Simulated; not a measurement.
**OF₂ (singlet): correlated methods under varied settings at a displaced geometry (v1)**

What do other methods and options give for OF₂ (singlet) at this geometry, and how long do they take?

Method: the settings change from run to run; program: unnamed code, Gaussian basis.

15 further runs of the same task are left out: 4 that didn't finish, 11 set aside as unsound or not needed.

## (1) The geometry

The geometry is a PBE0/def2-TZVP stationary point (not a proven minimum) with its atoms shifted at random (size 0.040 Å).

3 atoms, charge 0, spin multiplicity 1.

Atoms are counted from 1 here; the program's logs count them from 0.

Bond lengths: F1–O2 1.380 Å, O2–F3 1.380 Å. Angles: F1–O2–F3 107.7°.

## (2) MP2 on UHF/6-31G

Input file in.yaml:

```yaml
crystal:
  periodic: [false, false, false]
  atoms:
    - {symbol: F, position_ang: [-0.016336, -0.262543, 1.109532]}
    - {symbol: O, position_ang: [-0.017169, 0.572252, 0.011069]}
    - {symbol: F, position_ang: [0.030795, -0.219376, -1.118854]}
basis:
  gaussian: {orbitals: 6-31G}
magnetization: {spin_polarized: true, initial_magnetization: 0}
correlation: {method: mp2, electrons: all}
output: {forces: true}
```

Command:

```bash
$ dft run in.yaml --threads 1 --pin off --events-out ev --progress --plain --max-ram 2393MiB
```

What it wrote:

```text
Functional definition: HF
  name "HF"
  cite "Fock, Z. Phys. 61, 126 (1930) doi:10.1007/BF01340294"
  parent pbe
  exchange = exact_x
  correlation = 0
233 factors; integrals over basis functions are off by at most 1.2e-4 eV
mean field evaluation 1: about -7437.0430 eV, gradient 2.0e1 eV
mean field evaluation 2: about -7437.0586 eV, gradient 2.0e1 eV
mean field evaluation 4: about -7438.9757 eV, gradient 2.1e0 eV
mean field evaluation 8: about -7439.0151 eV, gradient 9.5e-4 eV
mean field evaluation 16: about -7439.0002 eV, gradient 8.8e-1 eV
mean field evaluation 32: about -7439.0154 eV, gradient 9.9e-2 eV
mean field -7439.01745114 eV, -273.3788489823 hartree, gradient 2.1e-6 eV, S^2 0.054868; 5 other end points of the search recorded, 0 dependent functions left out
reference -7439.01745114 eV, -273.3788489823 hartree; 13, 13 occupied and 14, 14 virtual orbitals, 233 factors
second order -10.49000172 eV of doubles, -0.00000000 eV of singles
the calculation of the forces begins
Total energy: -7449.50745287 eV, -273.7643494353 hartree
Atom 0 at    -0.016336    -0.262543     1.109532 Å, force     0.058892     5.775390   -10.575831 eV/Å
Atom 1 at    -0.017169     0.572252     0.011069 Å, force     0.353419   -11.455140    -0.669701 eV/Å
Atom 2 at     0.030795    -0.219376    -1.118854 Å, force    -0.412311     5.679750    11.245532 eV/Å
Dipole moment:    -0.001694     0.052560     0.006406 e Å
```

Wall time 3.3 s (1 thread of Intel Xeon at 2.50GHz, shared host).

From the report: ⟨S²⟩ of the determinant 0.055 (pure singlet: 0.00).

## (3) HF/cc-pVDZ

Edit in.yaml of step 2 so:

```diff
@@ -7,5 +7,5 @@
 basis:
-  gaussian: {orbitals: 6-31G}
+  gaussian: {orbitals: cc-pVDZ}
 magnetization: {spin_polarized: true, initial_magnetization: 0}
-correlation: {method: mp2, electrons: all}
-output: {forces: true}
+hamiltonian: {xc: hf}
+output: {forces: true, orbitals: {seedname: orbitals}}
```

Launched as before.

What it wrote, shortened:

```text
Functional definition: HF
  name "HF"
  cite "Fock, Z. Phys. 61, 126 (1930) doi:10.1007/BF01340294"
  parent pbe
[...]
397 factors; integrals over basis functions are off by at most 2.9e-4 eV
[...]
mean field -7441.37440273 eV, -273.4654653557 hartree, gradient 1.8e-5 eV, S^2 0.000000; 0 other end points of the search recorded, 0 dependent functions left out
[...]
reference -7441.37440273 eV, -273.4654653557 hartree; 13, 13 occupied and 29, 29 virtual orbitals, 397 factors
Total energy: -7441.37440273 eV, -273.4654653557 hartree
Atom 0 at    -0.016336    -0.262543     1.109532 Å, force     0.024107     0.365694    -1.607702 eV/Å
Atom 1 at    -0.017169     0.572252     0.011069 Å, force     0.020849    -0.681749    -0.031350 eV/Å
Atom 2 at     0.030795    -0.219376    -1.118854 Å, force    -0.044955     0.316056     1.639052 eV/Å
Dipole moment:    -0.002059     0.068368     0.001695 e Å
```

Run time: 2.7 s. Hardware: 1 thread of Intel Xeon at 2.50GHz, shared host.

From the report: ⟨S²⟩ of the determinant 0.000 (pure singlet: 0.00).

## (4) NEVPT2(2,6)/cc-pVDZ

Edit in.yaml of step 3 so:

```diff
@@ -8,4 +8,2 @@
   gaussian: {orbitals: cc-pVDZ}
-magnetization: {spin_polarized: true, initial_magnetization: 0}
-hamiltonian: {xc: hf}
-output: {forces: true, orbitals: {seedname: orbitals}}
+correlation: {method: sc_nevpt2, electrons: outside_noble_gas, active_space: {window: {electrons: 2, orbitals: 6}}}
```

Same command.

What it wrote:

```text
Functional definition: HF
  name "HF"
  cite "Fock, Z. Phys. 61, 126 (1930) doi:10.1007/BF01340294"
  parent pbe
  exchange = exact_x
  correlation = 0
397 factors; integrals over basis functions are off by at most 2.9e-4 eV
mean field evaluation 1: about -7439.2754 eV, gradient 3.4e1 eV
mean field evaluation 2: about -7439.2812 eV, gradient 3.4e1 eV
mean field evaluation 4: about -7441.3281 eV, gradient 3.5e0 eV
mean field evaluation 8: about -7441.3743 eV, gradient 1.2e-1 eV
mean field -7441.37440273 eV, -273.4654653557 hartree, gradient 1.1e-6 eV, S^2 0.000000; 0 other end points of the search recorded, 0 dependent functions left out
reference -7441.37440273 eV, -273.4654653557 hartree; 13, 13 occupied and 29, 29 virtual orbitals, 397 factors
state -7442.92279807 eV, -273.5223678348 hartree
state -7442.92279807 eV, -273.5223678348 hartree; corrected -7456.44930576 eV, -274.0194578237 hartree
Total energy: -7456.44930576 eV, -274.0194578237 hartree
```

It took 9 s on 1 thread of Intel Xeon at 2.50GHz, shared host.

From the report: 26 determinants; active occupations 1.92, 0.08, 0.00, 0.00, 0.00, 0.00.

## (5) MP2 on UHF/cc-pVDZ

Edit in.yaml of step 4 so:

```diff
@@ -8,2 +8,5 @@
   gaussian: {orbitals: cc-pVDZ}
-correlation: {method: sc_nevpt2, electrons: outside_noble_gas, active_space: {window: {electrons: 2, orbitals: 6}}}
+magnetization: {spin_polarized: true, initial_magnetization: 0}
+correlation: {method: mp2, electrons: valence}
+accuracy: high
+output: {forces: true}
```

Same command.

What it wrote, shortened:

```text
Functional definition: HF
  name "HF"
  cite "Fock, Z. Phys. 61, 126 (1930) doi:10.1007/BF01340294"
  parent pbe
[...]
811 factors; integrals over basis functions are off by at most 2.8e-9 eV
[...]
mean field -7441.37450505 eV, -273.4654691156 hartree, gradient 2.1e-8 eV, S^2 0.000000; 4 other end points of the search recorded, 0 dependent functions left out
3 core orbitals not correlated: weight in the atoms' cores, before any rotation towards them, 1.000 or more for the frozen orbitals, at most 0.000 for the correlated occupied ones
reference -7441.37450505 eV, -273.4654691156 hartree; 10, 10 occupied and 29, 29 virtual orbitals, 811 factors
second order -15.70440782 eV of doubles, -0.00000000 eV of singles
[...]
Total energy: -7457.07891286 eV, -274.0425954580 hartree
Atom 0 at    -0.016336    -0.262543     1.109532 Å, force     0.018132    -1.129712     0.703734 eV/Å
Atom 1 at    -0.017169     0.572252     0.011069 Å, force    -0.066188     2.218819     0.025314 eV/Å
Atom 2 at     0.030795    -0.219376    -1.118854 Å, force     0.048056    -1.089108    -0.729048 eV/Å
Dipole moment:    -0.001282     0.042447     0.001190 e Å
```

Wall time 6.5 s (1 thread of Intel Xeon at 2.50GHz, shared host).

From the report: ⟨S²⟩ of the determinant 0.000 (pure singlet: 0.00).

## (6) BCCD on UHF/cc-pVDZ

Edit in.yaml of step 5 so:

```diff
@@ -9,4 +9,2 @@
 magnetization: {spin_polarized: true, initial_magnetization: 0}
-correlation: {method: mp2, electrons: valence}
-accuracy: high
-output: {forces: true}
+correlation: {method: bccd, electrons: outside_noble_gas, diis_vectors: 12}
```

The command is unchanged.

What it wrote, shortened:

```text
Functional definition: HF
  name "HF"
  cite "Fock, Z. Phys. 61, 126 (1930) doi:10.1007/BF01340294"
  parent pbe
[...]
397 factors; integrals over basis functions are off by at most 2.9e-4 eV
[...]
mean field -7441.37440273 eV, -273.4654653557 hartree, gradient 1.6e-6 eV, S^2 0.000000; 4 other end points of the search recorded, 0 dependent functions left out
3 core orbitals not correlated: weight in the atoms' cores, before any rotation towards them, 1.000 or more for the frozen orbitals, at most 0.000 for the correlated occupied ones
reference -7441.37440273 eV, -273.4654653557 hartree; 10, 10 occupied and 29, 29 virtual orbitals, 397 factors
second order -15.70435387 eV of doubles, -0.00000000 eV of singles
cycle   1  -15.44624802 eV  change    2.6e-1 eV  update   8.8e-2
[...]
cycle  10  -15.95793790 eV  change    2.0e-5 eV  update   2.3e-5
Total energy: -7457.33234063 eV, -274.0519087569 hartree
```

Run time: 7 s. Hardware: 1 thread of Intel Xeon at 2.50GHz, shared host.

From the report: ⟨S²⟩ of the determinant 0.000 (pure singlet: 0.00); correlation -15.9579 eV; largest double amplitude 0.07.

## (7) BCCD on RHF/cc-pVDZ

Edit in.yaml of step 6 so:

```diff
@@ -8,3 +8,4 @@
   gaussian: {orbitals: cc-pVDZ}
-magnetization: {spin_polarized: true, initial_magnetization: 0}
-correlation: {method: bccd, electrons: outside_noble_gas, diis_vectors: 12}
+magnetization: {spin_polarized: false}
+correlation: {method: bccd, electrons: valence}
+accuracy: high
```

The command is unchanged.

What it wrote, shortened:

```text
Functional definition: HF
  name "HF"
  cite "Fock, Z. Phys. 61, 126 (1930) doi:10.1007/BF01340294"
  parent pbe
[...]
811 factors; integrals over basis functions are off by at most 2.8e-9 eV
[...]
mean field -7441.37450505 eV, -273.4654691156 hartree, gradient 1.1e-8 eV, S^2 0.000000; 0 other end points of the search recorded, 0 dependent functions left out
3 core orbitals not correlated: weight in the atoms' cores, before any rotation towards them, 1.000 or more for the frozen orbitals, at most 0.000 for the correlated occupied ones
reference -7441.37450505 eV, -273.4654691156 hartree; 10, 10 occupied and 29, 29 virtual orbitals, 811 factors
second order -15.70440782 eV of doubles, -0.00000000 eV of singles
cycle   1  -15.44627813 eV  change    2.6e-1 eV  update   8.8e-2
[...]
cycle  24  -15.95796186 eV  change   3.7e-10 eV  update  9.0e-10
Total energy: -7457.33246691 eV, -274.0519133975 hartree
```

It took 5.5 s on 1 thread of Intel Xeon at 2.50GHz, shared host.

From the report: correlation -15.9580 eV; largest double amplitude 0.07.

## (8) CISD/cc-pVDZ

Edit in.yaml of step 7 so:

```diff
@@ -8,4 +8,3 @@
   gaussian: {orbitals: cc-pVDZ}
-magnetization: {spin_polarized: false}
-correlation: {method: bccd, electrons: valence}
-accuracy: high
+correlation: {active_space: {ras: {orbitals: [13, 0, 29], electrons: 26, max_holes: 2, max_particles: 2}, fixed_orbitals: true}}
+output: {forces: true}
```

Launched as before.

What it wrote, shortened:

```text
Functional definition: HF
  name "HF"
  cite "Fock, Z. Phys. 61, 126 (1930) doi:10.1007/BF01340294"
  parent pbe
[...]
397 factors; integrals over basis functions are off by at most 2.9e-4 eV
[...]
mean field -7441.37440273 eV, -273.4654653557 hartree, gradient 1.1e-6 eV, S^2 0.000000; 0 other end points of the search recorded, 0 dependent functions left out
reference -7441.37440273 eV, -273.4654653557 hartree; 13, 13 occupied and 29, 29 virtual orbitals, 397 factors
state -7455.91112537 eV, -273.9996800593 hartree
[...]
Total energy: -7455.91112537 eV, -273.9996800593 hartree
Atom 0 at    -0.016336    -0.262543     1.109532 Å, force     0.020753    -0.534493    -0.227475 eV/Å
Atom 1 at    -0.017169     0.572252     0.011069 Å, force    -0.031551     1.064627     0.002615 eV/Å
Atom 2 at     0.030795    -0.219376    -1.118854 Å, force     0.010798    -0.530134     0.224860 eV/Å
Dipole moment:    -0.001534     0.050885     0.001334 e Å
```

Wall time 27 s (1 thread of Intel Xeon at 2.50GHz, shared host).

From the report: 106,980 determinants.

## (9) BCCD(T) on UHF/cc-pVDZ

Edit in.yaml of step 8 so:

```diff
@@ -8,3 +8,4 @@
   gaussian: {orbitals: cc-pVDZ}
-correlation: {active_space: {ras: {orbitals: [13, 0, 29], electrons: 26, max_holes: 2, max_particles: 2}, fixed_orbitals: true}}
+magnetization: {spin_polarized: true, initial_magnetization: 0}
+correlation: {method: bccd_t, electrons: outside_noble_gas}
 output: {forces: true}
```

The command is unchanged.

What it wrote, shortened:

```text
Functional definition: HF
  name "HF"
  cite "Fock, Z. Phys. 61, 126 (1930) doi:10.1007/BF01340294"
  parent pbe
[...]
397 factors; integrals over basis functions are off by at most 2.9e-4 eV
[...]
mean field -7441.37440273 eV, -273.4654653557 hartree, gradient 1.6e-6 eV, S^2 0.000000; 4 other end points of the search recorded, 0 dependent functions left out
3 core orbitals not correlated: weight in the atoms' cores, before any rotation towards them, 1.000 or more for the frozen orbitals, at most 0.000 for the correlated occupied ones
reference -7441.37440273 eV, -273.4654653557 hartree; 10, 10 occupied and 29, 29 virtual orbitals, 397 factors
second order -15.70435387 eV of doubles, -0.00000000 eV of singles
cycle   1  -15.44624786 eV  change    2.6e-1 eV  update   8.8e-2
[...]
cycle  16  -15.95793243 eV  change   -6.5e-8 eV  update   1.3e-7
perturbative correction -0.45250100 eV, -0.0166291052 hartree
[...]
Total energy: -7457.78483617 eV, -274.0685376612 hartree
Atom 0 at    -0.016336    -0.262543     1.109532 Å, force     0.017417    -1.340235     1.023338 eV/Å
Atom 1 at    -0.017169     0.572252     0.011069 Å, force    -0.078475     2.627833     0.033933 eV/Å
Atom 2 at     0.030795    -0.219376    -1.118854 Å, force     0.061058    -1.287598    -1.057271 eV/Å
Dipole moment:    -0.001267     0.041969     0.001170 e Å
```

Wall time 25 s (1 thread of Intel Xeon at 2.50GHz, shared host).

From the report: ⟨S²⟩ of the determinant 0.000 (pure singlet: 0.00); correlation -16.4104 eV; largest double amplitude 0.07.

## (10) HF/def2-SVP

Input file in.yaml:

```yaml
crystal:
  periodic: [false, false, false]
  atoms:
    - {symbol: F, position_ang: [-0.016336, -0.262543, 1.109532]}
    - {symbol: O, position_ang: [-0.017169, 0.572252, 0.011069]}
    - {symbol: F, position_ang: [0.030795, -0.219376, -1.118854]}
basis:
  gaussian: {orbitals: def2-SVP}
magnetization: {spin_polarized: false}
hamiltonian: {xc: hf}
output: {orbitals: {seedname: orbitals}}
```

The command is unchanged.

What it wrote:

```text
Functional definition: HF
  name "HF"
  cite "Fock, Z. Phys. 61, 126 (1930) doi:10.1007/BF01340294"
  parent pbe
  exchange = exact_x
  correlation = 0
394 factors; integrals over basis functions are off by at most 4.2e-4 eV
mean field evaluation 1: about -7432.5400 eV, gradient 3.4e1 eV
mean field evaluation 2: about -7432.5452 eV, gradient 3.4e1 eV
mean field evaluation 4: about -7434.6146 eV, gradient 3.6e0 eV
mean field evaluation 8: about -7434.6607 eV, gradient 1.3e-1 eV
mean field -7434.66075318 eV, -273.2187432853 hartree, gradient 1.9e-5 eV, S^2 0.000000; 0 other end points of the search recorded, 0 dependent functions left out
reference -7434.66075318 eV, -273.2187432853 hartree; 13, 13 occupied and 29, 29 virtual orbitals, 394 factors
Total energy: -7434.66075318 eV, -273.2187432853 hartree
```

It took 0.47 s on 1 thread of Intel Xeon at 2.50GHz, shared host.

## (11) All runs side by side

Where basis and cores are those of an earlier RCCSDT(Q)/cc-pVDZ run (-7457.8672 eV), and the state is the same kind, the miss against it is given.

```
                 level         correlated  functions  energy (eV)  from RCCSDT(Q) (meV)    time
      MP2 on UHF/6-31G                all         27   -7449.5075                         3.3 s
            HF/cc-pVDZ                            42   -7441.3744               16492.8   2.7 s
   NEVPT2(2,6)/cc-pVDZ  outside noble gas         42   -7456.4493                1417.9     9 s
    MP2 on UHF/cc-pVDZ            valence         42   -7457.0789                 788.3   6.5 s
   BCCD on UHF/cc-pVDZ  outside noble gas         42   -7457.3323                 534.9     7 s
   BCCD on RHF/cc-pVDZ            valence         42   -7457.3325                 534.8   5.5 s
          CISD/cc-pVDZ                all         42   -7455.9111                          27 s
BCCD(T) on UHF/cc-pVDZ  outside noble gas         42   -7457.7848                  82.4    25 s
           HF/def2-SVP                            42   -7434.6608                        0.47 s
```

## (12) Summary of results

```
quantity                value
    runs                    9
quickest  HF/def2-SVP, 0.47 s
 slowest   CISD/cc-pVDZ, 27 s
```

In words: Total energies in different bases, with other cores or another treatment of relativity can't be set against each other. CISD/cc-pVDZ took 58 times as long as HF/def2-SVP; the jobs differ in more than the method. Among the correlated runs with a miss given, it spans +82 to +1418 meV. Hartree-Fock, CASSCF and CASCI lack dynamic correlation by design.
